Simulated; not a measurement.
**Question.** Li2Se (anti-fluorite, Fm-3m) is relaxed with LDA in a plane-wave PAW code. What lattice parameters of the conventional cell result?

**Answer.** a = 5.849 Å.

**Question.** Is it a metal or does it have a gap at this level?

**Answer.** A gap of 2.74 eV, indirect.

Measured, for comparison: a (Å) 6.002 [temperature not stated; as given in Syrotyuk, Shved, Condensed Matter Physics (2015), arXiv:1510.06546] against 5.849. The calculation is for a static lattice.

The cell was relaxed with LDA under the symmetry of its start. Spin–orbit coupling is left out wherever it is not named.

Potentials: the later of the program's two PAW sets.
